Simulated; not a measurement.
# SiO (triplet): PBE, BLYP over a scan of the distance Si1–O2, 6-31G

How well do these functionals follow the top wave-function level for SiO (triplet) over a scan of the distance Si1–O2?

Program: an electronic-structure code, Gaussian basis. Level of theory: 6-31G, all electrons in the functionals. These are calculated values, not measurements.

The runs, in order: PBE, BLYP, at 1.401 Å; 1.586 Å; 1.724 Å; 1.896 Å; 2.082 Å; 2.367 Å; 2.752 Å; 3.212 Å; 3.744 Å; 4.704 Å; 5.996 Å.

26 further runs of the same task are left out: 5 for a known fault of the program, 19 that didn't finish, 2 set aside as unsound or not needed. Runs told in other sessions of the task aren't counted.

### Step 1. The geometry

The geometry derives from a PBE0/def2-TZVP stationary point (not a proven minimum). One bond is set to the value named and the two fragments are kept rigid.

2 atoms, charge 0, spin multiplicity 3.

Atoms are counted from 1 here; the program's logs count them from 0.

Bond lengths: Si1–O2 1.724 Å.

No dispersion term is added.

The geometry shown and the zero of energy belong to the point 1.724 Å. The yardstick, FCI, and other wave-function levels (R restricted, U unrestricted, valence and pair active spaces) come from earlier runs.

### Step 2. PBE, 1.401 Å

in.yaml reads:

```yaml
crystal:
  periodic: [false, false, false]
  atoms:
    - {symbol: Si, position_ang: [0.000000, 0.000000, 0.000000]}
    - {symbol: O, position_ang: [0.000000, 0.000000, 1.401000]}
basis:
  gaussian: {orbitals: 6-31G}
magnetization: {spin_polarized: true, initial_magnetization: 2}
hamiltonian: {xc: {name: PBE}}
output: {orbitals: {seedname: orbitals}}
```

Command:

```console
dft run in.yaml --threads 1 --pin off --events-out ev --progress --plain --max-ram 2393MiB
```

The program printed:

```text
Functional definition: PBE
  name "PBE"
  cite "Perdew, Burke & Ernzerhof, Phys. Rev. Lett. 77, 3865 (1996) doi:10.1103/PhysRevLett.77.3865"
  parent pbe
  parameter kappa = 0.804
  parameter beta = 0.06672455060314922
  exchange = pbe_x(kappa = kappa, mu = beta*pi^2/3)
  correlation = pbe_c(beta = beta)
218 factors; integrals over basis functions are off by at most 1.2e-4 eV
mean field evaluation 1: about -9900.1074 eV, gradient 5.0e1 eV
mean field evaluation 2: about -9741.2898 eV, gradient 1.3e2 eV
mean field evaluation 4: about -9909.7396 eV, gradient 1.4e1 eV
mean field evaluation 8: about -9910.8849 eV, gradient 1.7e-1 eV
mean field evaluation 16: about -9910.8775 eV, gradient 7.4e-1 eV
mean field evaluation 32: about -9907.3667 eV, gradient 1.4e1 eV
mean field evaluation 64: about -9910.8820 eV, gradient 8.0e-5 eV
mean field -9910.88204029 eV, -364.2181971436 hartree, gradient 8.0e-5 eV, S^2 2.002578; 8 other end points of the search recorded, 0 dependent functions left out
reference -9910.88206870 eV, -364.2181981874 hartree; 12, 10 occupied and 10, 12 virtual orbitals, 218 factors
Total energy: -9910.88206870 eV, -364.2181981874 hartree
```

It took 1.4 s on 1 thread of Arm Neoverse V2, shared host.

From the report: ⟨S²⟩ of the determinant 2.003 (pure triplet: 2.00).

### Step 3. PBE, 1.586 Å

in.yaml: that of step 2 with these lines changed.

```diff
@@ -4,3 +4,3 @@
     - {symbol: Si, position_ang: [0.000000, 0.000000, 0.000000]}
-    - {symbol: O, position_ang: [0.000000, 0.000000, 1.401000]}
+    - {symbol: O, position_ang: [0.000000, 0.000000, 1.586000]}
 basis:
```

Same command.

The program printed:

```text
Functional definition: PBE
  name "PBE"
  cite "Perdew, Burke & Ernzerhof, Phys. Rev. Lett. 77, 3865 (1996) doi:10.1103/PhysRevLett.77.3865"
  parent pbe
  parameter kappa = 0.804
  parameter beta = 0.06672455060314922
  exchange = pbe_x(kappa = kappa, mu = beta*pi^2/3)
  correlation = pbe_c(beta = beta)
216 factors; integrals over basis functions are off by at most 1.3e-4 eV
mean field evaluation 1: about -9902.8648 eV, gradient 4.7e1 eV
mean field evaluation 2: about -9733.4620 eV, gradient 1.3e2 eV
mean field evaluation 4: about -9911.2313 eV, gradient 1.5e1 eV
mean field evaluation 8: about -9912.7111 eV, gradient 9.5e-2 eV
mean field evaluation 16: about -9912.7089 eV, gradient 8.7e-5 eV
mean field evaluation 32: about -9911.6352 eV, gradient 1.5e0 eV
mean field evaluation 64: about -9910.5174 eV, gradient 1.3e1 eV
mean field -9912.70887680 eV, -364.2853321471 hartree, gradient 4.6e-6 eV, S^2 2.003174; 9 other end points of the search recorded, 0 dependent functions left out
reference -9912.70890357 eV, -364.2853331308 hartree; 12, 10 occupied and 10, 12 virtual orbitals, 216 factors
Total energy: -9912.70890357 eV, -364.2853331308 hartree
```

Run time: 1.7 s. Hardware: 1 thread of Arm Neoverse V2, shared host.

From the report: ⟨S²⟩ of the determinant 2.003 (pure triplet: 2.00).

### Step 4. PBE, 1.724 Å

in.yaml: that of step 3 with these lines changed.

```diff
@@ -4,3 +4,3 @@
     - {symbol: Si, position_ang: [0.000000, 0.000000, 0.000000]}
-    - {symbol: O, position_ang: [0.000000, 0.000000, 1.586000]}
+    - {symbol: O, position_ang: [0.000000, 0.000000, 1.723500]}
 basis:
```

Same command.

The program printed (excerpt; [...] marks lines left out):

```text
Functional definition: PBE
  name "PBE"
  cite "Perdew, Burke & Ernzerhof, Phys. Rev. Lett. 77, 3865 (1996) doi:10.1103/PhysRevLett.77.3865"
  parent pbe
[...]
215 factors; integrals over basis functions are off by at most 1.4e-4 eV
[...]
mean field -9912.97140374 eV, -364.2949798342 hartree, gradient 1.3e-6 eV, S^2 2.000823; 16 other end points of the search recorded, 0 dependent functions left out
reference -9912.97142958 eV, -364.2949807835 hartree; 12, 10 occupied and 10, 12 virtual orbitals, 215 factors
Total energy: -9912.97142958 eV, -364.2949807835 hartree
```

It took 3.1 s on 1 thread of Arm Neoverse V2, shared host.

From the report: ⟨S²⟩ of the determinant 2.001 (pure triplet: 2.00).

### Step 5. PBE, 1.896 Å

in.yaml: that of step 4 with these lines changed.

```diff
@@ -4,3 +4,3 @@
     - {symbol: Si, position_ang: [0.000000, 0.000000, 0.000000]}
-    - {symbol: O, position_ang: [0.000000, 0.000000, 1.723500]}
+    - {symbol: O, position_ang: [0.000000, 0.000000, 1.896000]}
 basis:
```

Same command.

The program printed (excerpt; [...] marks lines left out):

```text
Functional definition: PBE
  name "PBE"
  cite "Perdew, Burke & Ernzerhof, Phys. Rev. Lett. 77, 3865 (1996) doi:10.1103/PhysRevLett.77.3865"
  parent pbe
[...]
215 factors; integrals over basis functions are off by at most 1.8e-4 eV
[...]
mean field -9913.13758491 eV, -364.3010868793 hartree, gradient 4.7e-6 eV, S^2 2.003519; 14 other end points of the search recorded, 0 dependent functions left out
reference -9913.13760995 eV, -364.3010877995 hartree; 12, 10 occupied and 10, 12 virtual orbitals, 215 factors
Total energy: -9913.13760995 eV, -364.3010877995 hartree
```

Run time: 1.9 s. Hardware: 1 thread of Arm Neoverse V2, shared host.

From the report: ⟨S²⟩ of the determinant 2.004 (pure triplet: 2.00).

From 1.724 Å: -0.166 eV.

### Step 6. PBE, 2.082 Å

in.yaml: that of step 5 with these lines changed.

```diff
@@ -4,3 +4,3 @@
     - {symbol: Si, position_ang: [0.000000, 0.000000, 0.000000]}
-    - {symbol: O, position_ang: [0.000000, 0.000000, 1.896000]}
+    - {symbol: O, position_ang: [0.000000, 0.000000, 2.082000]}
 basis:
```

Same command.

The program printed:

```text
Functional definition: PBE
  name "PBE"
  cite "Perdew, Burke & Ernzerhof, Phys. Rev. Lett. 77, 3865 (1996) doi:10.1103/PhysRevLett.77.3865"
  parent pbe
  parameter kappa = 0.804
  parameter beta = 0.06672455060314922
  exchange = pbe_x(kappa = kappa, mu = beta*pi^2/3)
  correlation = pbe_c(beta = beta)
215 factors; integrals over basis functions are off by at most 2.1e-4 eV
mean field evaluation 1: about -9902.6755 eV, gradient 4.2e1 eV
mean field evaluation 2: about -9707.5714 eV, gradient 1.2e2 eV
mean field evaluation 4: about -9903.9277 eV, gradient 3.9e1 eV
mean field evaluation 8: about -9912.8574 eV, gradient 2.7e-1 eV
mean field evaluation 16: about -9912.8584 eV, gradient 1.9e-5 eV
mean field evaluation 32: about -9911.9005 eV, gradient 1.1e-1 eV
mean field evaluation 64: about -9911.9521 eV, gradient 6.0e-1 eV
mean field -9912.85844487 eV, -364.2908286720 hartree, gradient 1.9e-5 eV, S^2 2.005659; 11 other end points of the search recorded, 0 dependent functions left out
reference -9912.85846937 eV, -364.2908295726 hartree; 12, 10 occupied and 10, 12 virtual orbitals, 215 factors
Total energy: -9912.85846937 eV, -364.2908295726 hartree
```

It took 1.8 s on 1 thread of Arm Neoverse V2, shared host.

From the report: ⟨S²⟩ of the determinant 2.006 (pure triplet: 2.00).

From 1.724 Å: +0.113 eV.

### Step 7. PBE, 2.367 Å

in.yaml: that of step 6 with these lines changed.

```diff
@@ -4,3 +4,3 @@
     - {symbol: Si, position_ang: [0.000000, 0.000000, 0.000000]}
-    - {symbol: O, position_ang: [0.000000, 0.000000, 2.082000]}
+    - {symbol: O, position_ang: [0.000000, 0.000000, 2.367000]}
 basis:
```

Same command.

The program printed (excerpt; [...] marks lines left out):

```text
Functional definition: PBE
  name "PBE"
  cite "Perdew, Burke & Ernzerhof, Phys. Rev. Lett. 77, 3865 (1996) doi:10.1103/PhysRevLett.77.3865"
  parent pbe
[...]
215 factors; integrals over basis functions are off by at most 2.2e-4 eV
[...]
mean field -9912.09799872 eV, -364.2628827918 hartree, gradient 2.2e-5 eV, S^2 2.018536; 11 other end points of the search recorded, 0 dependent functions left out
reference -9912.09802208 eV, -364.2628836502 hartree; 12, 10 occupied and 10, 12 virtual orbitals, 215 factors
Total energy: -9912.09802208 eV, -364.2628836502 hartree
```

Run time: 2 s. Hardware: 1 thread of Arm Neoverse V2, shared host.

From the report: ⟨S²⟩ of the determinant 2.019 (pure triplet: 2.00).

From 1.724 Å: +0.873 eV.

### Step 8. PBE, 2.752 Å

in.yaml: that of step 7 with these lines changed.

```diff
@@ -4,3 +4,3 @@
     - {symbol: Si, position_ang: [0.000000, 0.000000, 0.000000]}
-    - {symbol: O, position_ang: [0.000000, 0.000000, 2.367000]}
+    - {symbol: O, position_ang: [0.000000, 0.000000, 2.752000]}
 basis:
```

Launched as before.

The program printed (excerpt; [...] marks lines left out):

```text
Functional definition: PBE
  name "PBE"
  cite "Perdew, Burke & Ernzerhof, Phys. Rev. Lett. 77, 3865 (1996) doi:10.1103/PhysRevLett.77.3865"
  parent pbe
[...]
215 factors; integrals over basis functions are off by at most 2.9e-4 eV
[...]
mean field -9911.08900728 eV, -364.2258030401 hartree, gradient 6.3e-6 eV, S^2 2.159885; 8 other end points of the search recorded, 0 dependent functions left out
reference -9911.08903022 eV, -364.2258038830 hartree; 12, 10 occupied and 10, 12 virtual orbitals, 215 factors
Total energy: -9911.08903022 eV, -364.2258038830 hartree
```

Run time: 3.7 s. Hardware: 1 thread of Arm Neoverse V2, shared host.

From the report: ⟨S²⟩ of the determinant 2.160 (pure triplet: 2.00).

From 1.724 Å: +1.882 eV.

### Step 9. PBE, 3.212 Å

in.yaml: that of step 8 with these lines changed.

```diff
@@ -4,3 +4,3 @@
     - {symbol: Si, position_ang: [0.000000, 0.000000, 0.000000]}
-    - {symbol: O, position_ang: [0.000000, 0.000000, 2.752000]}
+    - {symbol: O, position_ang: [0.000000, 0.000000, 3.212000]}
 basis:
```

The command is unchanged.

The program printed (excerpt; [...] marks lines left out):

```text
Functional definition: PBE
  name "PBE"
  cite "Perdew, Burke & Ernzerhof, Phys. Rev. Lett. 77, 3865 (1996) doi:10.1103/PhysRevLett.77.3865"
  parent pbe
[...]
215 factors; integrals over basis functions are off by at most 2.4e-4 eV
[...]
mean field -9910.27359315 eV, -364.1958371236 hartree, gradient 8.7e-6 eV, S^2 2.446845; 7 other end points of the search recorded, 0 dependent functions left out
reference -9910.27361395 eV, -364.1958378881 hartree; 12, 10 occupied and 10, 12 virtual orbitals, 215 factors
Total energy: -9910.27361395 eV, -364.1958378881 hartree
```

Wall time 4.5 s (1 thread of Arm Neoverse V2, shared host).

From the report: ⟨S²⟩ of the determinant 2.447 (pure triplet: 2.00).

From 1.724 Å: +2.698 eV.

### Step 10. PBE, 3.744 Å

in.yaml: that of step 9 with these lines changed.

```diff
@@ -4,3 +4,3 @@
     - {symbol: Si, position_ang: [0.000000, 0.000000, 0.000000]}
-    - {symbol: O, position_ang: [0.000000, 0.000000, 3.212000]}
+    - {symbol: O, position_ang: [0.000000, 0.000000, 3.744000]}
 basis:
```

The command is unchanged.

The program printed (excerpt; [...] marks lines left out):

```text
Functional definition: PBE
  name "PBE"
  cite "Perdew, Burke & Ernzerhof, Phys. Rev. Lett. 77, 3865 (1996) doi:10.1103/PhysRevLett.77.3865"
  parent pbe
[...]
215 factors; integrals over basis functions are off by at most 4.0e-4 eV
[...]
mean field -9909.74825541 eV, -364.1765313176 hartree, gradient 1.9e-6 eV, S^2 2.652991; 23 other end points of the search recorded, 0 dependent functions left out
reference -9909.74827903 eV, -364.1765321856 hartree; 12, 10 occupied and 10, 12 virtual orbitals, 215 factors
Total energy: -9909.74827903 eV, -364.1765321856 hartree
```

Wall time 8 s (1 thread of Arm Neoverse V2, shared host).

From the report: ⟨S²⟩ of the determinant 2.653 (pure triplet: 2.00). The determinant of PBE (⟨S²⟩ 2.65) is far from a pure spin state, so its energy mixes those of several spin states; that is harmless only where they are near-degenerate.

From 1.724 Å: +3.223 eV.

### Step 11. PBE, 4.704 Å

in.yaml: that of step 10 with these lines changed.

```diff
@@ -4,3 +4,3 @@
     - {symbol: Si, position_ang: [0.000000, 0.000000, 0.000000]}
-    - {symbol: O, position_ang: [0.000000, 0.000000, 3.744000]}
+    - {symbol: O, position_ang: [0.000000, 0.000000, 4.704000]}
 basis:
```

The command is unchanged.

The program printed (excerpt; [...] marks lines left out):

```text
Functional definition: PBE
  name "PBE"
  cite "Perdew, Burke & Ernzerhof, Phys. Rev. Lett. 77, 3865 (1996) doi:10.1103/PhysRevLett.77.3865"
  parent pbe
[...]
215 factors; integrals over basis functions are off by at most 2.8e-4 eV
[...]
mean field -9909.41734078 eV, -364.1643704295 hartree, gradient 2.7e-6 eV, S^2 2.839586; 34 other end points of the search recorded, 0 dependent functions left out
reference -9909.41736702 eV, -364.1643713936 hartree; 12, 10 occupied and 10, 12 virtual orbitals, 215 factors
Total energy: -9909.41736702 eV, -364.1643713936 hartree
```

It took 19 s on 1 thread of Arm Neoverse V2, shared host.

From the report: ⟨S²⟩ of the determinant 2.840 (pure triplet: 2.00). The determinant of PBE (⟨S²⟩ 2.84) is far from a pure spin state, so its energy mixes those of several spin states; that is harmless only where they are near-degenerate.

From 1.724 Å: +3.554 eV.

### Step 12. PBE, 5.996 Å

in.yaml: that of step 11 with these lines changed.

```diff
@@ -4,3 +4,3 @@
     - {symbol: Si, position_ang: [0.000000, 0.000000, 0.000000]}
-    - {symbol: O, position_ang: [0.000000, 0.000000, 4.704000]}
+    - {symbol: O, position_ang: [0.000000, 0.000000, 5.996000]}
 basis:
```

Launched as before.

The program printed (excerpt; [...] marks lines left out):

```text
Functional definition: PBE
  name "PBE"
  cite "Perdew, Burke & Ernzerhof, Phys. Rev. Lett. 77, 3865 (1996) doi:10.1103/PhysRevLett.77.3865"
  parent pbe
[...]
215 factors; integrals over basis functions are off by at most 1.5e-4 eV
[...]
mean field -9909.33728996 eV, -364.1614286159 hartree, gradient 1.1e-6 eV, S^2 2.879854; 33 other end points of the search recorded, 0 dependent functions left out
reference -9909.33731869 eV, -364.1614296718 hartree; 12, 10 occupied and 10, 12 virtual orbitals, 215 factors
Total energy: -9909.33731869 eV, -364.1614296718 hartree
```

Run time: 26 s. Hardware: 1 thread of Arm Neoverse V2, shared host.

From the report: ⟨S²⟩ of the determinant 2.880 (pure triplet: 2.00). The determinant of PBE (⟨S²⟩ 2.88) is far from a pure spin state, so its energy mixes those of several spin states; that is harmless only where they are near-degenerate.

From 1.724 Å: +3.634 eV.

### Step 13. BLYP, 1.401 Å

in.yaml reads:

```yaml
crystal:
  periodic: [false, false, false]
  atoms:
    - {symbol: Si, position_ang: [0.000000, 0.000000, 0.000000]}
    - {symbol: O, position_ang: [0.000000, 0.000000, 1.401000]}
basis:
  gaussian: {orbitals: 6-31G}
magnetization: {spin_polarized: true, initial_magnetization: 2}
hamiltonian: {xc: {name: BLYP}}
```

Same command.

The program printed (excerpt; [...] marks lines left out):

```text
Functional definition: BLYP
  name "BLYP"
  cite "Becke, Phys. Rev. A 38, 3098 (1988) doi:10.1103/PhysRevA.38.3098"
  cite "Lee, Yang & Parr, Phys. Rev. B 37, 785 (1988) doi:10.1103/PhysRevB.37.785"
[...]
218 factors; integrals over basis functions are off by at most 1.2e-4 eV
[...]
mean field -9916.92111314 eV, -364.4401289775 hartree, gradient 4.7e-6 eV, S^2 2.001788; 6 other end points of the search recorded, 0 dependent functions left out
reference -9916.92134010 eV, -364.4401373180 hartree; 12, 10 occupied and 10, 12 virtual orbitals, 218 factors
Total energy: -9916.92134010 eV, -364.4401373180 hartree
```

Wall time 1.4 s (1 thread of Arm Neoverse V2, shared host).

From the report: ⟨S²⟩ of the determinant 2.002 (pure triplet: 2.00).

### Step 14. BLYP, 1.586 Å

in.yaml: that of step 13 with these lines changed.

```diff
@@ -4,3 +4,3 @@
     - {symbol: Si, position_ang: [0.000000, 0.000000, 0.000000]}
-    - {symbol: O, position_ang: [0.000000, 0.000000, 1.401000]}
+    - {symbol: O, position_ang: [0.000000, 0.000000, 1.586000]}
 basis:
```

Same command.

The program printed (excerpt; [...] marks lines left out):

```text
Functional definition: BLYP
  name "BLYP"
  cite "Becke, Phys. Rev. A 38, 3098 (1988) doi:10.1103/PhysRevA.38.3098"
  cite "Lee, Yang & Parr, Phys. Rev. B 37, 785 (1988) doi:10.1103/PhysRevB.37.785"
[...]
216 factors; integrals over basis functions are off by at most 1.3e-4 eV
[...]
mean field -9918.77883191 eV, -364.5083988828 hartree, gradient 7.6e-6 eV, S^2 2.002366; 12 other end points of the search recorded, 0 dependent functions left out
reference -9918.77905325 eV, -364.5084070168 hartree; 12, 10 occupied and 10, 12 virtual orbitals, 216 factors
Total energy: -9918.77905325 eV, -364.5084070168 hartree
```

Wall time 1.5 s (1 thread of Arm Neoverse V2, shared host).

From the report: ⟨S²⟩ of the determinant 2.002 (pure triplet: 2.00).

### Step 15. BLYP, 1.724 Å

in.yaml: that of step 14 with these lines changed.

```diff
@@ -4,3 +4,3 @@
     - {symbol: Si, position_ang: [0.000000, 0.000000, 0.000000]}
-    - {symbol: O, position_ang: [0.000000, 0.000000, 1.586000]}
+    - {symbol: O, position_ang: [0.000000, 0.000000, 1.723500]}
 basis:
```

The command is unchanged.

The program printed (excerpt; [...] marks lines left out):

```text
Functional definition: BLYP
  name "BLYP"
  cite "Becke, Phys. Rev. A 38, 3098 (1988) doi:10.1103/PhysRevA.38.3098"
  cite "Lee, Yang & Parr, Phys. Rev. B 37, 785 (1988) doi:10.1103/PhysRevB.37.785"
[...]
215 factors; integrals over basis functions are off by at most 1.4e-4 eV
[...]
mean field -9919.09613070 eV, -364.5200593984 hartree, gradient 3.1e-6 eV, S^2 2.001579; 14 other end points of the search recorded, 0 dependent functions left out
reference -9919.09634819 eV, -364.5200673909 hartree; 12, 10 occupied and 10, 12 virtual orbitals, 215 factors
Total energy: -9919.09634819 eV, -364.5200673909 hartree
```

Wall time 2.9 s (1 thread of Arm Neoverse V2, shared host).

From the report: ⟨S²⟩ of the determinant 2.002 (pure triplet: 2.00).

### Step 16. BLYP, 1.896 Å

in.yaml: that of step 15 with these lines changed.

```diff
@@ -4,3 +4,3 @@
     - {symbol: Si, position_ang: [0.000000, 0.000000, 0.000000]}
-    - {symbol: O, position_ang: [0.000000, 0.000000, 1.723500]}
+    - {symbol: O, position_ang: [0.000000, 0.000000, 1.896000]}
 basis:
```

Launched as before.

The program printed (excerpt; [...] marks lines left out):

```text
Functional definition: BLYP
  name "BLYP"
  cite "Becke, Phys. Rev. A 38, 3098 (1988) doi:10.1103/PhysRevA.38.3098"
  cite "Lee, Yang & Parr, Phys. Rev. B 37, 785 (1988) doi:10.1103/PhysRevB.37.785"
[...]
215 factors; integrals over basis functions are off by at most 1.8e-4 eV
[...]
mean field -9919.27983511 eV, -364.5268104109 hartree, gradient 5.5e-6 eV, S^2 2.004389; 14 other end points of the search recorded, 0 dependent functions left out
reference -9919.28004777 eV, -364.5268182259 hartree; 12, 10 occupied and 10, 12 virtual orbitals, 215 factors
Total energy: -9919.28004777 eV, -364.5268182259 hartree
```

Run time: 1.8 s. Hardware: 1 thread of Arm Neoverse V2, shared host.

From the report: ⟨S²⟩ of the determinant 2.004 (pure triplet: 2.00).

From 1.724 Å: -0.184 eV.

### Step 17. BLYP, 2.082 Å

in.yaml: that of step 16 with these lines changed.

```diff
@@ -4,3 +4,3 @@
     - {symbol: Si, position_ang: [0.000000, 0.000000, 0.000000]}
-    - {symbol: O, position_ang: [0.000000, 0.000000, 1.896000]}
+    - {symbol: O, position_ang: [0.000000, 0.000000, 2.082000]}
 basis:
```

Launched as before.

The program printed (excerpt; [...] marks lines left out):

```text
Functional definition: BLYP
  name "BLYP"
  cite "Becke, Phys. Rev. A 38, 3098 (1988) doi:10.1103/PhysRevA.38.3098"
  cite "Lee, Yang & Parr, Phys. Rev. B 37, 785 (1988) doi:10.1103/PhysRevB.37.785"
[...]
215 factors; integrals over basis functions are off by at most 2.1e-4 eV
[...]
mean field -9919.02370076 eV, -364.5173976473 hartree, gradient 1.2e-5 eV, S^2 2.007566; 10 other end points of the search recorded, 0 dependent functions left out
reference -9919.02391046 eV, -364.5174053535 hartree; 12, 10 occupied and 10, 12 virtual orbitals, 215 factors
Total energy: -9919.02391046 eV, -364.5174053535 hartree
```

Wall time 1.7 s (1 thread of Arm Neoverse V2, shared host).

From the report: ⟨S²⟩ of the determinant 2.008 (pure triplet: 2.00).

From 1.724 Å: +0.072 eV.

### Step 18. BLYP, 2.367 Å

in.yaml: that of step 17 with these lines changed.

```diff
@@ -4,3 +4,3 @@
     - {symbol: Si, position_ang: [0.000000, 0.000000, 0.000000]}
-    - {symbol: O, position_ang: [0.000000, 0.000000, 2.082000]}
+    - {symbol: O, position_ang: [0.000000, 0.000000, 2.367000]}
 basis:
```

The command is unchanged.

The program printed (excerpt; [...] marks lines left out):

```text
Functional definition: BLYP
  name "BLYP"
  cite "Becke, Phys. Rev. A 38, 3098 (1988) doi:10.1103/PhysRevA.38.3098"
  cite "Lee, Yang & Parr, Phys. Rev. B 37, 785 (1988) doi:10.1103/PhysRevB.37.785"
[...]
215 factors; integrals over basis functions are off by at most 2.2e-4 eV
[...]
mean field -9918.30640421 eV, -364.4910374852 hartree, gradient 2.9e-6 eV, S^2 2.024010; 11 other end points of the search recorded, 0 dependent functions left out
reference -9918.30660890 eV, -364.4910450074 hartree; 12, 10 occupied and 10, 12 virtual orbitals, 215 factors
Total energy: -9918.30660890 eV, -364.4910450074 hartree
```

It took 2 s on 1 thread of Arm Neoverse V2, shared host.

From the report: ⟨S²⟩ of the determinant 2.024 (pure triplet: 2.00).

From 1.724 Å: +0.790 eV.

(Part 1 of 2 ends here.)
